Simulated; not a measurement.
# C3H3FO: single points with varied inputs

How do the results and run time of C3H3FO respond when the settings are drawn wide?

Computed with an electronic-structure code, Gaussian basis. Level: the settings change from run to run.

## Step 1: The geometry

The structure was relaxed beforehand with PBE0-D4 in a triple-zeta def2 set.

SMILES `C#COCF`, 8 atoms, charge 0, spin multiplicity 1.

Atoms are counted from 1 here; the program's logs count them from 0.

Bond lengths: C1–C2 1.198 Å, C1–H6 1.063 Å, C2–O3 1.295 Å, O3–C4 1.421 Å, C4–F5 1.343 Å, C4–H7 1.094 Å, C4–H8 1.094 Å. Angles: C2–C1–H6 178.9°, C1–C2–O3 179.3°, C2–O3–C4 113.7°, O3–C4–F5 106.0°, O3–C4–H7 109.4°, O3–C4–H8 109.4°, F5–C4–H7 109.8°, F5–C4–H8 109.8°, H7–C4–H8 112.3°.

## Step 2: BHLYP/def2-TZVPD

Options: charge -1, multiplicity 2, atoms shaken by 0.03 Å, D4 dispersion.

File in.yaml:

```yaml
crystal:
  periodic: [false, false, false]
  atoms:
    - {symbol: C, position_ang: [-1.962333, -0.472017, 0.451119]}
    - {symbol: C, position_ang: [-1.086585, 0.081730, -0.025445]}
    - {symbol: O, position_ang: [-0.004712, 0.783562, -0.587110]}
    - {symbol: C, position_ang: [1.211502, 0.149686, -0.260153]}
    - {symbol: F, position_ang: [2.084358, 0.990098, -0.830417]}
    - {symbol: H, position_ang: [-2.829441, -1.004828, 0.878528]}
    - {symbol: H, position_ang: [1.360997, 0.326182, 0.865724]}
    - {symbol: H, position_ang: [1.285933, -0.799974, -0.559252]}
basis:
  gaussian: {orbitals: def2-TZVPD}
total_charge: -1
magnetization: {spin_polarized: true, initial_magnetization: 1}
hamiltonian: {xc: {name: BHLYP}, dispersion: d4}
output: {forces: true}
```

The run is started by

```sh
$ dft run in.yaml --threads 2 --pin off --events-out ev --progress --plain --max-ram 4352MiB
```

Log, shortened:

```text
Functional definition: BHLYP
  name "BHLYP"
  cite "Becke, J. Chem. Phys. 98, 1372 (1993) doi:10.1063/1.464304"
  cite "Becke, Phys. Rev. A 38, 3098 (1988) doi:10.1103/PhysRevA.38.3098"
  cite "Lee, Yang & Parr, Phys. Rev. B 37, 785 (1988) doi:10.1103/PhysRevB.37.785"
[...]
1266 factors; their error is unknown
[...]
mean field -7918.02625407 eV, -290.9820978059 hartree, gradient 2.5e-5 eV, S^2 0.750225; 4 other end points of the search recorded, 0 dependent functions left out
[...]
reference -7918.02640771 eV, -290.9821034522 hartree; 20, 19 occupied and 198, 199 virtual orbitals, 1266 factors
Total energy: -7918.17749774 eV, -290.9876559084 hartree
Atom 0 at    -1.962333    -0.472017     0.451119 Å, force    -6.227652    -3.842762     3.166163 eV/Å
Atom 1 at    -1.086585     0.081730    -0.025445 Å, force     7.450910     4.873451    -3.983228 eV/Å
Atom 2 at    -0.004712     0.783562    -0.587110 Å, force    -3.449608    -2.811947     1.435642 eV/Å
Atom 3 at     1.211502     0.149686    -0.260153 Å, force    -0.568052     5.755923     3.675536 eV/Å
Atom 4 at     2.084358     0.990098    -0.830417 Å, force     1.178532    -0.317773    -0.781598 eV/Å
Atom 5 at    -2.829441    -1.004828     0.878528 Å, force     1.534174     0.901542    -0.700846 eV/Å
Atom 6 at     1.360997     0.326182     0.865724 Å, force    -0.219069    -1.107560    -1.520001 eV/Å
Atom 7 at     1.285933    -0.799974    -0.559252 Å, force     0.300766    -3.450874    -1.291669 eV/Å
Dipole moment:     0.351560     0.183409    -0.108127 e Å
```

Run time: 15 s. Hardware: 2 threads of Arm Neoverse V2, shared host; peak memory 0.59 GiB.

Largest force 9.754 eV/Å, ⟨S²⟩ 0.750.

## Step 3: revPBE0/def2-mTZVPP

This run has D3(BJ) with three-body dispersion.

File in.yaml:

```yaml
crystal:
  periodic: [false, false, false]
  atoms:
    - {symbol: C, position_ang: [-1.977605, -0.480453, 0.459834]}
    - {symbol: C, position_ang: [-1.048605, 0.094066, -0.033265]}
    - {symbol: O, position_ang: [-0.054154, 0.724492, -0.573200]}
    - {symbol: C, position_ang: [1.216428, 0.193375, -0.222817]}
    - {symbol: F, position_ang: [2.122649, 0.954210, -0.857831]}
    - {symbol: H, position_ang: [-2.814506, -0.976414, 0.887487]}
    - {symbol: H, position_ang: [1.358982, 0.273424, 0.858937]}
    - {symbol: H, position_ang: [1.289009, -0.839901, -0.574948]}
basis:
  gaussian: {orbitals: def2-mTZVPP}
hamiltonian: {xc: {name: revPBE0}, dispersion: d3bjatm}
```

The command is unchanged.

Log:

```text
Functional definition: revPBE0
  name "revPBE0"
  cite "Zhang & Yang, Phys. Rev. Lett. 80, 890 (1998) doi:10.1103/PhysRevLett.80.890"
  cite "Adamo & Barone, J. Chem. Phys. 110, 6158 (1999) doi:10.1063/1.478522"
  cite "Perdew, Burke & Ernzerhof, Phys. Rev. Lett. 77, 3865 (1996) doi:10.1103/PhysRevLett.77.3865"
  parameter a = 0.25
  parameter kappa = 1.245
  parameter beta = 0.06672455060314922
  exchange = (1 - a)*pbe_x(kappa = kappa, mu = beta*pi^2/3) + a*exact_x
  correlation = pbe_c(beta = beta)
1040 factors; their error is unknown
mean field evaluation 1: about -7915.4623 eV, gradient 4.7e1 eV
mean field evaluation 2: about -7915.6583 eV, gradient 4.5e1 eV
mean field evaluation 4: about -7919.8074 eV, gradient 3.7e0 eV
mean field evaluation 8: about -7919.8353 eV, gradient 7.0e-2 eV
mean field -7919.85468726 eV, -291.0492914866 hartree, gradient 7.5e-5 eV, S^2 0.000000; 0 other end points of the search recorded, 0 dependent functions left out
reference -7919.85471478 eV, -291.0492924980 hartree; 19, 19 occupied and 101, 101 virtual orbitals, 1040 factors
Total energy: -7920.11969255 eV, -291.0590302512 hartree
```

Run time: 1.5 s. Hardware: 2 threads of Arm Neoverse V2, shared host.

## Step 4: SVWN5/def2-TZVP

Changes to in.yaml since step 3:

```diff
@@ -12,3 +12,3 @@
 basis:
-  gaussian: {orbitals: def2-mTZVPP}
-hamiltonian: {xc: {name: revPBE0}, dispersion: d3bjatm}
+  gaussian: {orbitals: def2-TZVP}
+hamiltonian: {xc: {name: SVWN5}}
```

Launched as before.

Log:

```text
Functional definition: SVWN5
  name "SVWN5"
  cite "Dirac, Proc. Camb. Phil. Soc. 26, 376 (1930) doi:10.1017/S0305004100016108"
  cite "Slater, Phys. Rev. 81, 385 (1951) doi:10.1103/PhysRev.81.385"
  cite "Vosko, Wilk & Nusair, Can. J. Phys. 58, 1200 (1980) doi:10.1139/p80-159"
  exchange = slater_x
  correlation = vwn5_c
979 factors; their error is unknown
mean field evaluation 1: about -7855.0128 eV, gradient 6.2e1 eV
mean field evaluation 2: about -7848.2978 eV, gradient 7.6e1 eV
mean field evaluation 4: about -7863.2067 eV, gradient 1.0e1 eV
mean field evaluation 8: about -7863.4224 eV, gradient 4.7e-2 eV
mean field evaluation 16: about -7863.3993 eV, gradient 1.1e-4 eV
mean field -7863.39932787 eV, -288.9745952955 hartree, gradient 1.7e-5 eV, S^2 0.000000; 0 other end points of the search recorded, 0 dependent functions left out
reference -7863.39935987 eV, -288.9745964717 hartree; 19, 19 occupied and 154, 154 virtual orbitals, 979 factors
Total energy: -7863.39935987 eV, -288.9745964717 hartree
```

It took 1 s on 2 threads of Arm Neoverse V2, shared host.

## Step 5: r2SCANh/def2-mTZVPP

Changes to in.yaml since step 4:

```diff
@@ -12,3 +12,3 @@
 basis:
-  gaussian: {orbitals: def2-TZVP}
-hamiltonian: {xc: {name: SVWN5}}
+  gaussian: {orbitals: def2-mTZVPP}
+hamiltonian: {xc: {name: r2SCANh}}
```

Launched as before.

Log, shortened:

```text
Functional definition: r2SCANh
  name "r2SCANh"
  cite "Bursch, Neugebauer, Ehlert & Grimme, J. Chem. Phys. 156, 134105 (2022) doi:10.1063/5.0086040"
  cite "Furness, Kaplan, Ning, Perdew & Sun, J. Phys. Chem. Lett. 11, 8208 (2020) doi:10.1021/acs.jpclett.0c02405"
  cite "Furness, Kaplan, Ning, Perdew & Sun, J. Phys. Chem. Lett. 11, 9248 (2020) doi:10.1021/acs.jpclett.0c03077"
  parent r2scan
[...]
1029 factors; their error is unknown
[...]
mean field -7919.17813162 eV, -291.0244285253 hartree, gradient 1.6e-5 eV, S^2 0.000000; 0 other end points of the search recorded, 0 dependent functions left out
reference -7919.17813900 eV, -291.0244287965 hartree; 19, 19 occupied and 101, 101 virtual orbitals, 1029 factors
Total energy: -7919.17813900 eV, -291.0244287965 hartree
```

Run time: 2.9 s. Hardware: 2 threads of Arm Neoverse V2, shared host.

## Step 6: PBEsol/def2-mTZVPP

Options: charge -1, multiplicity 2, atoms shaken by 0.03 Å.

File in.yaml:

```yaml
crystal:
  periodic: [false, false, false]
  atoms:
    - {symbol: C, position_ang: [-1.960424, -0.456042, 0.450156]}
    - {symbol: C, position_ang: [-1.066612, 0.075900, -0.068976]}
    - {symbol: O, position_ang: [-0.081867, 0.729820, -0.521635]}
    - {symbol: C, position_ang: [1.251776, 0.225812, -0.181592]}
    - {symbol: F, position_ang: [2.094929, 0.988625, -0.852801]}
    - {symbol: H, position_ang: [-2.808179, -0.931751, 0.855774]}
    - {symbol: H, position_ang: [1.350921, 0.272186, 0.886952]}
    - {symbol: H, position_ang: [1.251236, -0.880855, -0.621740]}
basis:
  gaussian: {orbitals: def2-mTZVPP}
total_charge: -1
magnetization: {spin_polarized: true, initial_magnetization: 1}
hamiltonian: {xc: {name: PBEsol}}
output: {forces: true}
```

Same command.

Log, shortened:

```text
Functional definition: PBEsol
  name "PBEsol"
  cite "Perdew et al., Phys. Rev. Lett. 100, 136406 (2008) doi:10.1103/PhysRevLett.100.136406"
  cite "Perdew, Burke & Ernzerhof, Phys. Rev. Lett. 77, 3865 (1996) doi:10.1103/PhysRevLett.77.3865"
  parent pbesol
[...]
1029 factors; their error is unknown
[...]
mean field -7883.72833424 eV, -289.7216725004 hartree, gradient 1.9e-5 eV, S^2 0.751049; 8 other end points of the search recorded, 0 dependent functions left out
[...]
reference -7883.72836844 eV, -289.7216737570 hartree; 20, 19 occupied and 100, 101 virtual orbitals, 1029 factors
Total energy: -7883.72836844 eV, -289.7216737570 hartree
Atom 0 at    -1.960424    -0.456042     0.450156 Å, force    -5.247265    -4.455404     4.661589 eV/Å
Atom 1 at    -1.066612     0.075900    -0.068976 Å, force     2.937959     4.538858    -4.970810 eV/Å
Atom 2 at    -0.081867     0.729820    -0.521635 Å, force    -0.648022     1.798292    -1.166934 eV/Å
Atom 3 at     1.251776     0.225812    -0.181592 Å, force     1.692352    -5.211074     0.735053 eV/Å
Atom 4 at     2.094929     0.988625    -0.852801 Å, force     1.231459     1.951678    -1.295599 eV/Å
Atom 5 at    -2.808179    -0.931751     0.855774 Å, force    -0.486381    -0.303893     0.179249 eV/Å
Atom 6 at     1.350921     0.272186     0.886952 Å, force     0.466833     0.071804     0.954681 eV/Å
Atom 7 at     1.251236    -0.880855    -0.621740 Å, force     0.053066     1.609738     0.902773 eV/Å
Dipole moment:     0.568225     0.177905    -0.126384 e Å
```

Run time: 6 s. Hardware: 2 threads of Arm Neoverse V2, shared host.

Largest force 8.314 eV/Å, ⟨S²⟩ 0.751.

## Step 7: r2SCANh/STO-3G

Set apart from the defaults: multiplicity 3, atoms shaken by 0.15 Å, D4 dispersion, high accuracy.

File in.yaml:

```yaml
crystal:
  periodic: [false, false, false]
  atoms:
    - {symbol: C, position_ang: [-1.874171, -0.123786, 0.374136]}
    - {symbol: C, position_ang: [-1.031628, -0.033968, -0.298890]}
    - {symbol: O, position_ang: [-0.195577, 0.585747, -0.605773]}
    - {symbol: C, position_ang: [1.288632, 0.098055, -0.202034]}
    - {symbol: F, position_ang: [1.871372, 1.006323, -0.712684]}
    - {symbol: H, position_ang: [-2.905229, -0.826503, 1.088780]}
    - {symbol: H, position_ang: [1.350452, 0.526123, 1.065011]}
    - {symbol: H, position_ang: [1.377965, -0.633095, -0.672464]}
basis:
  gaussian: {orbitals: STO-3G}
magnetization: {spin_polarized: true, initial_magnetization: 2}
hamiltonian: {xc: {name: r2SCANh}, dispersion: d4}
accuracy: high
output: {forces: true}
```

Same command.

Log, shortened:

```text
Functional definition: r2SCANh
  name "r2SCANh"
  cite "Bursch, Neugebauer, Ehlert & Grimme, J. Chem. Phys. 156, 134105 (2022) doi:10.1063/5.0086040"
  cite "Furness, Kaplan, Ning, Perdew & Sun, J. Phys. Chem. Lett. 11, 8208 (2020) doi:10.1021/acs.jpclett.0c02405"
  cite "Furness, Kaplan, Ning, Perdew & Sun, J. Phys. Chem. Lett. 11, 9248 (2020) doi:10.1021/acs.jpclett.0c03077"
  parent r2scan
[...]
557 factors; integrals over basis functions are off by at most 2.6e-8 eV
[...]
mean field -7794.02265754 eV, -286.4250496861 hartree, gradient 9.9e-8 eV, S^2 2.016338; 3 other end points of the search recorded, 0 dependent functions left out
[...]
reference -7794.02265829 eV, -286.4250497140 hartree; 20, 18 occupied and 8, 10 virtual orbitals, 557 factors
Total energy: -7794.05631499 eV, -286.4262865749 hartree
Atom 0 at    -1.874171    -0.123786     0.374136 Å, force   -31.051774    -5.438686    20.798400 eV/Å
Atom 1 at    -1.031628    -0.033968    -0.298890 Å, force     3.619410   -10.226795    -9.044629 eV/Å
Atom 2 at    -0.195577     0.585747    -0.605773 Å, force    15.674250    15.731138   -10.578985 eV/Å
Atom 3 at     1.288632     0.098055    -0.202034 Å, force    -1.265655     7.039796    19.416088 eV/Å
Atom 4 at     1.871372     1.006323    -0.712684 Å, force     8.735747    12.199370    -7.873522 eV/Å
Atom 5 at    -2.905229    -0.826503     1.088780 Å, force     3.845383     1.435835    -2.024892 eV/Å
Atom 6 at     1.350452     0.526123     1.065011 Å, force    -1.024557    -3.858288    -3.258013 eV/Å
Atom 7 at     1.377965    -0.633095    -0.672464 Å, force     1.467197   -16.882370    -7.434447 eV/Å
Dipole moment:     0.242433    -0.142005    -0.010034 e Å
```

It took 7 s on 2 threads of Arm Neoverse V2, shared host.

Largest force 37.767 eV/Å, dipole 1.35 D, ⟨S²⟩ 2.016.

## Step 8: wB97X-V/aug-pcseg-2

File in.yaml:

```yaml
crystal:
  periodic: [false, false, false]
  atoms:
    - {symbol: C, position_ang: [-1.977605, -0.480453, 0.459834]}
    - {symbol: C, position_ang: [-1.048605, 0.094066, -0.033265]}
    - {symbol: O, position_ang: [-0.054154, 0.724492, -0.573200]}
    - {symbol: C, position_ang: [1.216428, 0.193375, -0.222817]}
    - {symbol: F, position_ang: [2.122649, 0.954210, -0.857831]}
    - {symbol: H, position_ang: [-2.814506, -0.976414, 0.887487]}
    - {symbol: H, position_ang: [1.358982, 0.273424, 0.858937]}
    - {symbol: H, position_ang: [1.289009, -0.839901, -0.574948]}
basis:
  gaussian: {orbitals: aug-pcseg-2}
hamiltonian: {xc: {name: wB97X-V}}
output: {forces: true}
```

The command is unchanged.

Log, shortened:

```text
Functional definition: wB97X-V
  name "wB97X-V"
  cite "Mardirossian & Head-Gordon, Phys. Chem. Chem. Phys. 16, 9904 (2014) doi:10.1039/C3CP54374A"
  cite "Becke, J. Chem. Phys. 107, 8554 (1997) doi:10.1063/1.475007"
  cite "Vydrov & Van Voorhis, J. Chem. Phys. 133, 244103 (2010) doi:10.1063/1.3521275"
[...]
      + integral(e_c_pw_opposite_spin*poly(b97_u_opposite, cos0, cos1)) + vv10(b, c)
1181 factors; their error is unknown
530 factors; integrals over basis functions are off by at most 3.1e-5 eV
[...]
mean field -7921.36865187 eV, -291.1049286597 hartree, gradient 5.7e-5 eV, S^2 0.000000; 0 other end points of the search recorded, 0 dependent functions left out
[...]
reference -7921.36864883 eV, -291.1049285481 hartree; 19, 19 occupied and 280, 280 virtual orbitals, 1181 factors
Total energy: -7921.36864883 eV, -291.1049285481 hartree
Atom 0 at    -1.977605    -0.480453     0.459834 Å, force     0.193293     0.113074    -0.097194 eV/Å
Atom 1 at    -1.048605     0.094066    -0.033265 Å, force    -0.562661    -0.334343     0.287726 eV/Å
Atom 2 at    -0.054154     0.724492    -0.573200 Å, force     0.243584     0.305603    -0.249671 eV/Å
Atom 3 at     1.216428     0.193375    -0.222817 Å, force    -0.103275    -0.272444     0.216496 eV/Å
Atom 4 at     2.122649     0.954210    -0.857831 Å, force     0.243465     0.193666    -0.162320 eV/Å
Atom 5 at    -2.814506    -0.976414     0.887487 Å, force    -0.026775    -0.020040     0.016730 eV/Å
Atom 6 at     1.358982     0.273424     0.858937 Å, force     0.005970     0.003560    -0.010682 eV/Å
Atom 7 at     1.289009    -0.839901    -0.574948 Å, force     0.006399     0.010924    -0.001084 eV/Å
Dipole moment:     0.069411    -0.317993     0.243617 e Å
```

Wall time 23 s (2 threads of Arm Neoverse V2, shared host); peak memory 1.1 GiB.

Largest force 0.715 eV/Å, dipole 1.95 D.

## Step 9: SVWN5/aug-cc-pVTZ

Options: charge -1, multiplicity 2, atoms shaken by 0.03 Å, the search for lower states set to full.

File in.yaml:

```yaml
crystal:
  periodic: [false, false, false]
  atoms:
    - {symbol: C, position_ang: [-2.007175, -0.459411, 0.483273]}
    - {symbol: C, position_ang: [-1.075203, 0.138785, -0.073505]}
    - {symbol: O, position_ang: [-0.038708, 0.729762, -0.568820]}
    - {symbol: C, position_ang: [1.175115, 0.201658, -0.257653]}
    - {symbol: F, position_ang: [2.124751, 0.959309, -0.854619]}
    - {symbol: H, position_ang: [-2.824196, -0.965011, 0.923770]}
    - {symbol: H, position_ang: [1.316644, 0.252969, 0.857200]}
    - {symbol: H, position_ang: [1.284950, -0.856701, -0.573856]}
basis:
  gaussian: {orbitals: aug-cc-pVTZ}
total_charge: -1
magnetization: {spin_polarized: true, initial_magnetization: 1}
hamiltonian: {xc: {name: SVWN5}}
scf: {lower_state_search: full}
```

The command is unchanged.

Log, shortened:

```text
Functional definition: SVWN5
  name "SVWN5"
  cite "Dirac, Proc. Camb. Phil. Soc. 26, 376 (1930) doi:10.1017/S0305004100016108"
  cite "Slater, Phys. Rev. 81, 385 (1951) doi:10.1103/PhysRev.81.385"
  cite "Vosko, Wilk & Nusair, Can. J. Phys. 58, 1200 (1980) doi:10.1139/p80-159"
[...]
1208 factors; their error is unknown
[...]
a density is far from that of the atoms, so the factors are made again for it
1801 factors; integrals over basis functions are off by at most 1.2e-3 eV
mean field -7862.86630093 eV, -288.9550069171 hartree, gradient 1.6e-5 eV, S^2 0.750104; 0 other end points of the search recorded, 0 dependent functions left out
reference -7862.86633021 eV, -288.9550079929 hartree; 20, 19 occupied and 279, 280 virtual orbitals, 1801 factors
Total energy: -7862.86633021 eV, -288.9550079929 hartree
```

Wall time 90 s (2 threads of Arm Neoverse V2, shared host); peak memory 1.4 GiB.

⟨S²⟩ 0.750.

## Step 10: r2SCANh/def2-mTZVPP

Options: D3(BJ) dispersion.

File in.yaml:

```yaml
crystal:
  periodic: [false, false, false]
  atoms:
    - {symbol: C, position_ang: [-1.977605, -0.480453, 0.459834]}
    - {symbol: C, position_ang: [-1.048605, 0.094066, -0.033265]}
    - {symbol: O, position_ang: [-0.054154, 0.724492, -0.573200]}
    - {symbol: C, position_ang: [1.216428, 0.193375, -0.222817]}
    - {symbol: F, position_ang: [2.122649, 0.954210, -0.857831]}
    - {symbol: H, position_ang: [-2.814506, -0.976414, 0.887487]}
    - {symbol: H, position_ang: [1.358982, 0.273424, 0.858937]}
    - {symbol: H, position_ang: [1.289009, -0.839901, -0.574948]}
basis:
  gaussian: {orbitals: def2-mTZVPP}
hamiltonian: {xc: {name: r2SCANh}, dispersion: d3bj}
output: {forces: true}
```

The command is unchanged.

Log, shortened:

```text
Warning: the engine holds no damping parameters fitted to this dispersion correction and functional, so the run takes those fitted to r2scanh beside the three-body term, which d3bj leaves out (hamiltonian.dispersion, under Limitations)
Functional definition: r2SCANh
  name "r2SCANh"
  cite "Bursch, Neugebauer, Ehlert & Grimme, J. Chem. Phys. 156, 134105 (2022) doi:10.1063/5.0086040"
  cite "Furness, Kaplan, Ning, Perdew & Sun, J. Phys. Chem. Lett. 11, 8208 (2020) doi:10.1021/acs.jpclett.0c02405"
  cite "Furness, Kaplan, Ning, Perdew & Sun, J. Phys. Chem. Lett. 11, 9248 (2020) doi:10.1021/acs.jpclett.0c03077"
  parent r2scan
[...]
1029 factors; their error is unknown
[...]
mean field -7919.17813139 eV, -291.0244285167 hartree, gradient 2.3e-5 eV, S^2 0.000000; 0 other end points of the search recorded, 0 dependent functions left out
[...]
reference -7919.17813877 eV, -291.0244287879 hartree; 19, 19 occupied and 101, 101 virtual orbitals, 1029 factors
Total energy: -7919.21135849 eV, -291.0256495902 hartree
Atom 0 at    -1.977605    -0.480453     0.459834 Å, force    -0.129204    -0.084545     0.072449 eV/Å
Atom 1 at    -1.048605     0.094066    -0.033265 Å, force    -0.041276    -0.028910     0.024284 eV/Å
Atom 2 at    -0.054154     0.724492    -0.573200 Å, force    -0.160172     0.181035    -0.132700 eV/Å
Atom 3 at     1.216428     0.193375    -0.222817 Å, force     0.115996    -0.316813     0.240280 eV/Å
Atom 4 at     2.122649     0.954210    -0.857831 Å, force     0.141503     0.142394    -0.117550 eV/Å
Atom 5 at    -2.814506    -0.976414     0.887487 Å, force     0.082011     0.054118    -0.046337 eV/Å
Atom 6 at     1.358982     0.273424     0.858937 Å, force    -0.004927     0.018060    -0.030951 eV/Å
Atom 7 at     1.289009    -0.839901    -0.574948 Å, force    -0.003931     0.034660    -0.009474 eV/Å
Dipole moment:     0.098459    -0.308759     0.235013 e Å
```

Wall time 3.3 s (2 threads of Arm Neoverse V2, shared host).

Largest force 0.414 eV/Å, dipole 1.92 D.

## Step 11: The runs in one table

```
              level  charge  multiplicity  geometry  functions  energy (eV)   time
   BHLYP/def2-TZVPD      -1             2    shaken        218    -7918.177   15 s
revPBE0/def2-mTZVPP       0             1   relaxed        120    -7920.120  1.5 s
    SVWN5/def2-TZVP       0             1   relaxed        173    -7863.399    1 s
r2SCANh/def2-mTZVPP       0             1   relaxed        120    -7919.178  2.9 s
 PBEsol/def2-mTZVPP      -1             2    shaken        120    -7883.728    6 s
     r2SCANh/STO-3G       0             3    shaken         28    -7794.056    7 s
wB97X-V/aug-pcseg-2       0             1   relaxed        299    -7921.369   23 s
  SVWN5/aug-cc-pVTZ      -1             2    shaken        299    -7862.866   90 s
r2SCANh/def2-mTZVPP       0             1   relaxed        120    -7919.211  3.3 s
```

## Step 12: Summary of results

```
                                         quantity                    value
                                             runs                        9
                                         quickest     SVWN5/def2-TZVP, 1 s
                                          slowest  SVWN5/aug-cc-pVTZ, 90 s
spread of total energies, same state and geometry                  58.0 eV
                  dipole, same state and geometry           1.92 to 1.95 D
```

In words: Run time spans a factor of 90, from SVWN5/def2-TZVP to SVWN5/aug-cc-pVTZ. The jobs differ in tasks and options as well as level. At the PBE0-D4/def2-TZVP geometry and in the same state, runs without warnings or point charges leave forces up to 0.71 eV/Å (wB97X-V/aug-pcseg-2).
